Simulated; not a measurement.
With plane-wave PAW LDA, GeS in the orthorhombic phase (Pnma; Ge on 4c, S on 4c) relaxes to a = 10.193 Å, b = 3.642 Å, c = 4.090 Å. Ge has 3 nearest neighbours from 2.43 Å (trigonal pyramidal); S has 3 nearest neighbours from 2.43 Å (trigonal pyramidal). Against the elements it lies at -0.32 eV/atom, with no fitted shifts.

The Kohn–Sham gap is 0.70 eV (indirect). HSE06 on the same cell gives 1.24 eV. Gap from LDA with spin–orbit coupling: 0.69 eV. Electrons at the band edge weigh 0.070, 0.99, 3.9 mₑ (principal values). The hole mass is 0.20, 0.35, 0.88 mₑ (principal values).

The bulk modulus is 42.3 GPa. The elastic constants imply a Debye temperature near 330 K. Bader charges are Ge +0.79, S -0.79 e.

Measured, for comparison: gap (eV) 1.65 [room temperature; as given in M. J. van Setten, M. Giantomassi, X. Gonze et al., Physical review. B. (2017), arXiv:1709.07349] against 0.70 (0.69 with spin–orbit coupling); HSE06 1.24. The calculation is for a static lattice.

The cell was relaxed with LDA under the symmetry of its start. A crystal of weakly bound layers computed without a dispersion correction: the cell and the soft elastic constants depend strongly on that. The references are the lowest solids computed at this level, not always the standard phases. Scalar-relativistic: spin–orbit coupling is off unless named, which matters more the heavier the elements.

Potentials: the later of the program's two PAW sets.
